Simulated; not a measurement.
According to the unnamed program at the PBEsol level (PAW), BeTe in the zinc blende structure (F-43m) relaxes to a = 5.605 Å. Be has 4 nearest neighbours from 2.43 Å (tetrahedral); Te has 4 nearest neighbours from 2.43 Å (tetrahedral). Against the elements it lies at -352 meV/atom, with no fitted shifts.

It is gapped at this level: 1.84 eV (indirect). The valence maximum lies at Γ and the conduction minimum at X (3 equivalent valleys). The screened hybrid HSE06 puts the gap at 2.62 eV. Electrons at the band edge weigh 0.25, 0.25, 1.4 mₑ (principal values).

An equation-of-state fit gives a bulk modulus of 60.3 GPa. The relaxed-ion elastic constants in GPa are C11 = 100, C12 = 40.4, C44 = 50.5. The elastic constants imply a Debye temperature near 332 K.

Measured, for comparison: gap (eV) 2.80 [temperature not stated; as given in arXiv:1807.05623] against 1.84 (no spin–orbit coupling); HSE06 2.62; a (Å) 5.626 [temperature not stated; as given in Fabio Bernardini, Maria Peressi, Vincenzo Fiorentini, Physical review. B, Condensed matter (2000), arXiv:cond-mat/0007180] against 5.605; B₀ (GPa) 67.0 [room temperature; as given in arXiv:2303.01780] against 60.3. The calculation is for a static lattice.

The cell was relaxed with PBEsol under the symmetry of its start. The volume moved by 26 % from the start of the relaxation. The references are the lowest solids computed at this level, not always the standard phases. Scalar-relativistic: spin–orbit coupling is off unless named, which matters more the heavier the elements.

Potentials: the later of the program's two PAW sets.
